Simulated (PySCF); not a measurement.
**Working out the ionisation energy of P**

P [Ne] 3s2 3p3 (4S) → P⁺ [Ne] 3s2 3p2 (3P). Computed with PySCF 2.14 in aug-cc-pwCVDZ (6s5p3d, 36 functions), with no relativity, point nucleus. Frozen: nothing. Energies in hartree (1 hartree = 27.21139 eV):

```csv
part,P (lower),P⁺ (upper)
UHF,-340.710168,-340.345020
CCSD correlation,-0.235999,-0.221965
(T),-0.003020,-0.002525
```

Q: What does Hartree-Fock give?

A: (-340.345020) − (-340.710168) = 0.365148 hartree = 9.936 eV.

Q: What do CCSD and CCSD(T) give?

A: The CCSD correlation energies differ by 0.014034 hartree = 0.382 eV and the triples by 0.000495 hartree = 0.013 eV, so CCSD gives 10.318 eV and CCSD(T) 10.331 eV.

Measured between the centres of the two terms (NIST): 10.526 eV, so CCSD(T) (all electrons) is off by -0.195 eV.

A double-zeta basis recovers only part of the correlation energy.

What remains against the reference includes basis incompleteness and higher excitations.
